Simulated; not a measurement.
RuS2 in space group Pa-3 (No. 205; Ru on 4a, S on 8c), DFT-r²SCAN with PAW potentials, all energies at zero smearing, with the estimated change up to a 700 eV cutoff added, with one set of potentials and settings (totals compare only within such a set). Cell of 12 atoms (4 Ru, 8 S): -30817.937 eV.

```
element                reference phase  E (eV/atom)
-------  -----------------------------  -----------
Ru       P6_3/mmc, 2 atoms in the cell   -5890.7404
S           P2/c, 32 atoms in the cell    -905.8150
```

Formation energy per atom, worked out: (-30817.937 − 4×(-5890.7404) − 8×(-905.8150))/12 = -0.705 eV/atom (-68 kJ per mol of atoms), at 0 K, without zero-point energy or fitted corrections.

Measured, for comparison: ΔH_f (eV/atom) -0.71 [room temperature; 298 K; as given in Amanda Wang, Ryan Kingsbury, Matthew McDermott et al., Scientific Reports (2021), doi:10.1038/s41598-021-94550-5] against -0.70. The calculation is for a static lattice.

The r²SCAN relaxation kept the symmetry of its start. No spin polarisation was allowed. The references are the lowest solids computed at this level, not always the standard phases.

Potentials: the earlier of the program's two PAW sets. The files were generated under PBE; for other functionals the program regenerates the frozen cores, and for LDA and PBEsol the local potential too.
